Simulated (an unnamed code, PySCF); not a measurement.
Molecule: silane, SiH$_{4}$, net charge 0, singlet state. SMILES: [SiH4]
Geometry: optimised at B3LYP-D3(BJ)/def2-TZVP (unnamed code).

B3LYP/6-31G* beside other levels, property by property. Conventions: atomisation electronic, to ground-state atoms; each state is the SCF solution reached for its charge and spin; non-relativistic; frozen cores in correlated levels; 6-31G* and kin with 6d, 5d where marked; no dispersion term unless named; no spin-orbit coupling; UHF or UKS for open shells. Basis-set limits of correlation are two-point, X^-3; Hartree-Fock from the larger set. Ab initio and DFT rows: single points at B3LYP-D3(BJ) geometries (unnamed code), with unscaled harmonic terms from B3LYP/6-31G* at its own minima, enthalpies of formation by atomisation with measured atoms.

Measured values: Active Thermochemical Tables 1.112 (ions: stationary electron), as tabulated in the package chemicals; G2/97 table in ASE (Curtiss et al.); CCCBDB table in ASE; G2/97 table in ASE (Curtiss et al.); they hold spin-orbit and core effects, anharmonicity. Coupled cluster (unnamed code) is a level with limits of its own, used here on species with T1 under 0.025 (0.045 for open shells) and stable references: CCSD(T)/CBS(def2-TZVPPD,def2-QZVPPD).

```
property                                                                        B3LYP/6-31G* (unnamed code)  PBE/6-31G* (unnamed code)  M06-2X/6-31G* (5d) (PySCF)  wB97M-V/def2-TZVPD (unnamed code)        to compare with
------------------------------------------------------------------------------  ---------------------  -------------------  --------------------------  ---------------------------  ---------------------
vertical ionisation energy to the doublet (eV)                                                  12.50                12.18                       12.64                        12.61         12.30 measured
H-Si bond dissociation enthalpy at 298 K, to [SiH3] (SiH3) + H atom (kcal/mol)                   90.0                 86.4                        88.4                         92.2          91.8 measured
atomisation energy (kcal/mol)                                                                   320.5                312.5                       318.5                        324.0  325.1 coupled cluster
enthalpy of formation at 298 K (kcal/mol)                                                        10.0                 18.0                        12.0                          6.5           8.2 measured
```

As the rows show:
- vertical ionisation energy to the doublet: B3LYP/6-31G* lies 0.20 eV above the measured value.
- H-Si bond dissociation enthalpy at 298 K, to [SiH3] (SiH3) + H atom: B3LYP/6-31G* lies 1.8 kcal/mol below the measured value.
- atomisation energy: B3LYP/6-31G* lies 4.6 kcal/mol below coupled cluster.
- enthalpy of formation at 298 K: B3LYP/6-31G* lies 1.8 kcal/mol above the measured value.

The properties are those with a value to compare with, at most eight drawn at random. No case is left out for the size of its miss. Left out are saddle points of the reference geometry, anions that the best level run finds unbound, excited spin states, species near biochemistry, cases with under five habitual levels, runs that failed or whose electronic state is in doubt, and table entries that another table contradicts.
